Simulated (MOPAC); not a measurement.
MOPAC input (PM7):

```
PM7 FORCE THERMO(298,298) PRECISE LET UHF MS=0.5 GEO-OK AUX(PRECISION=9) THREADS=1
C3H6Cl

C     0.87229709 1   -0.64998139 1    0.06640551 1
C     2.33933498 1   -0.22044117 1   -0.00757328 1
C    -0.02458260 1    0.49196100 1   -0.08859400 1
H     0.68111363 1   -1.17409550 1    1.03375215 1
H     0.66570295 1   -1.42288202 1   -0.71267265 1
H     3.01033430 1   -1.07945349 1    0.10869985 1
Cl   -1.68386240 1    0.20445393 1   -0.03074338 1
H     2.57228491 1    0.24978932 1   -0.97035182 1
H     2.58764696 1    0.49907379 1    0.78175186 1
H     0.27685005 1    1.50392685 1   -0.23693478 1
```

Output:

```
 *******************************************************************************
 **                                                                           **
 **                              MOPAC v23.2.5                                **
 **                                                                           **
 *******************************************************************************
 ** MOPAC's Digital Object Identifier: https://doi.org/10.5281/zenodo.6511958 **
 **                                                                           **
 ** Please cite the open-source release paper for use of this MOPAC version:  **
 ** J. E. Moussa and J. J. P. Stewart (2026)                                  **
 ** MOPAC: An open-source semiempirical molecular orbital program             **
 ** J. Open Source Softw., 11(119), 8025, https://doi.org/10.21105/joss.08025 **
 *******************************************************************************

                              PM7 CALCULATION RESULTS

 *******************************************************************************
 *  PM7        - The PM7 Hamiltonian to be used
 *  GEO-OK     - OVERRIDE INTERATOMIC DISTANCE AND OTHER SAFETY CHECKS
 *  UHF        - UNRESTRICTED HARTREE-FOCK CALCULATION
 *  MS=        - IN MECI, MAGNETIC COMPONENT OF SPIN =  0.5
 *  LET        - OVERRIDE SOME SAFETY CHECKS
 *  PRECISE    - TIGHTER CRITERIA TO BE USED
 *  FORCE      - FORCE CALCULATION SPECIFIED
 *  AUX        - OUTPUT AUXILIARY INFORMATION
 *  THERMO     - THERMODYNAMIC QUANTITIES TO BE CALCULATED
 *******************************************************************************
PM7 FORCE THERMO(298,298) PRECISE LET UHF MS=0.5 GEO-OK AUX(PRECISION=9) THREADS=1
 C3H6Cl

   ATOM   CHEMICAL          X               Y               Z
  NUMBER   SYMBOL      (ANGSTROMS)     (ANGSTROMS)     (ANGSTROMS)

     1       C          0.87229709  *  -0.64998139  *   0.06640551  *
     2       C          2.33933498  *  -0.22044117  *  -0.00757328  *
     3       C         -0.02458260  *   0.49196100  *  -0.08859400  *
     4       H          0.68111363  *  -1.17409550  *   1.03375215  *
     5       H          0.66570295  *  -1.42288202  *  -0.71267265  *
     6       H          3.01033430  *  -1.07945349  *   0.10869985  *
     7      Cl         -1.68386240  *   0.20445393  *  -0.03074338  *
     8       H          2.57228491  *   0.24978932  *  -0.97035182  *
     9       H          2.58764696  *   0.49907379  *   0.78175186  *
    10       H          0.27685005  *   1.50392685  *  -0.23693478  *

          CARTESIAN COORDINATES

    NO.       ATOM           X           Y           Z

     1         C          0.8723     -0.6500      0.0664
     2         C          2.3393     -0.2204     -0.0076
     3         C         -0.0246      0.4920     -0.0886
     4         H          0.6811     -1.1741      1.0338
     5         H          0.6657     -1.4229     -0.7127
     6         H          3.0103     -1.0795      0.1087
     7        Cl         -1.6839      0.2045     -0.0307
     8         H          2.5723      0.2498     -0.9704
     9         H          2.5876      0.4991      0.7818
    10         H          0.2769      1.5039     -0.2369

 General Reference for PM7:
 "Optimization of Parameters for Semiempirical Methods VI: More Modifications to the
[...]

 VIBRATION         20   12A'          ATOM PAIR      ENERGY CONTRIBUTION    RADIAL
 FREQUENCY          2676.11         C  2 -- H  6         +62.9% ( 81.8%)     99.6%
 TRANSITION DIPOLE   0.5458         C  2 -- H  9         +17.0% ( 42.5%)     86.3%
 TRAVEL (Ang.)       0.2319         C  2 -- H  8         +17.0% ( 42.5%)     86.4%
 REDUCED MASS        0.4687         C  1 -- H  5          +1.1% ( 10.8%)     98.8%
 EFFECTIVE MASS      1.4454
 FORCE CONSTANT      1.9776

 VIBRATION         21    9A"          ATOM PAIR      ENERGY CONTRIBUTION    RADIAL
 FREQUENCY          2680.98         C  2 -- H  9         +45.2% ( 69.2%)     97.9%
 TRANSITION DIPOLE   0.7924         C  2 -- H  8         +45.2% ( 69.2%)     97.8%
 TRAVEL (Ang.)       0.2427         C  1 -- H  5          +3.9% ( 20.3%)     97.9%
 REDUCED MASS        0.4271         C  1 -- H  4          +3.9% ( 20.3%)     97.8%
 EFFECTIVE MASS      1.4649
 FORCE CONSTANT      1.8088

 VIBRATION         22   13A'          ATOM PAIR      ENERGY CONTRIBUTION    RADIAL
 FREQUENCY          2719.95         C  1 -- H  5         +38.5% ( 61.5%)     96.8%
 TRANSITION DIPOLE   0.2920         C  1 -- H  4         +38.5% ( 61.5%)     96.8%
 TRAVEL (Ang.)       0.2724         C  3 -- H 10         +19.5% ( 43.7%)     99.8%
 REDUCED MASS        0.3340         C  2 -- H  6          +2.2% ( 14.7%)     97.6%
 EFFECTIVE MASS      1.2386
 FORCE CONSTANT      1.4560

 VIBRATION         23   14A'          ATOM PAIR      ENERGY CONTRIBUTION    RADIAL
 FREQUENCY          2749.82         C  3 -- H 10         +80.2% ( 89.7%)     99.9%
 TRANSITION DIPOLE   0.8221         C  1 -- H  5          +8.4% ( 29.0%)     95.7%
 TRAVEL (Ang.)       0.1985         C  1 -- H  4          +8.4% ( 29.0%)     95.8%
 REDUCED MASS        0.6223         C  2 -- H  6          +1.1% ( 10.3%)     99.9%
 EFFECTIVE MASS      1.3892
 FORCE CONSTANT      2.7726

 VIBRATION         24   15A'          ATOM PAIR      ENERGY CONTRIBUTION    RADIAL
 FREQUENCY          2782.23         C  2 -- H  9         +33.0% ( 55.2%)     95.5%
 TRANSITION DIPOLE   0.4481         C  2 -- H  8         +33.0% ( 55.2%)     95.6%
 TRAVEL (Ang.)       0.2760         C  2 -- H  6         +32.4% ( 54.6%)     95.4%
 REDUCED MASS        0.3182         C  3 -- H 10          +0.5% (  6.5%)     99.7%
 EFFECTIVE MASS      1.1425
 FORCE CONSTANT      1.4512

      SYMMETRY NUMBER FOR POINT-GROUP Cs  =  1

          SYSTEM IS A GROUND STATE

 C3H6Cl

          MOLECULE IS NOT LINEAR

          THERE ARE 24 GENUINE VIBRATIONS IN THIS SYSTEM
          THIS THERMODYNAMICS CALCULATION IS LIMITED TO
          MOLECULES WHICH HAVE NO INTERNAL ROTATIONS

                    CALCULATED THERMODYNAMIC PROPERTIES
                                          *
   TEMP. (K)   PARTITION FUNCTION   H.O.F.    ENTHALPY  HEAT CAPACITY ENTROPY
                                   KCAL/MOL   CAL/MOLE    CAL/K/MOL  CAL/K/MOL

 298.00  VIB.     0.2115D+02                  1758.7766    11.6703    11.9666
         ROT.     0.6472D+05                   888.2803     2.9808    24.9948
         INT.     0.1369D+07                  2647.0569    14.6511    36.9614
         TRA.     0.6600D+27                  1480.4672     4.9680    38.9573
         TOT.                        0.136    4127.5240    19.6191    75.9187

   *: NOTE: HEATS OF FORMATION ARE RELATIVE TO THE
            ELEMENTS IN THEIR STANDARD STATE AT 298K
              (=  Standard Enthalpy of Formation).

            Hvib:  Zero-point energy is not included.
                   frequencies of less than zero cm-1 are not included.
            Hrot = (3/2)RT
            Htra = (3/2)RT + pV = (5/2)RT

            Heat capacity is Cp, not Cv

          For more information, see: HTTP://OpenMOPAC.net/Manual/thermochemistry.html

           FORCE CONSTANT IN CARTESIAN COORDINATES (Millidynes/A)

    ATOM   CHEMICAL       X               Y               Z
   NUMBER   SYMBOL  FORCE CONSTANT  FORCE CONSTANT  FORCE CONSTANT

      1       C        7.383570        7.890080        5.686709
      2       C        6.884917        6.420841        6.343587
      3       C        5.619492        8.315537        1.129930
      4       H        1.178557        1.664828        2.634025
      5       H        1.181659        1.666321        2.629430
      6       H        1.267300        3.599779        0.561932
      7      Cl        3.974949        0.488475        0.049722
      8       H        1.279890        1.315579        2.840473
      9       H        1.283519        1.316933        2.835490
     10       H        1.798931        3.223165        0.133391

 **********************
 *                    *
 * JOB ENDED NORMALLY *
 *                    *
 **********************

 == MOPAC DONE ==
```
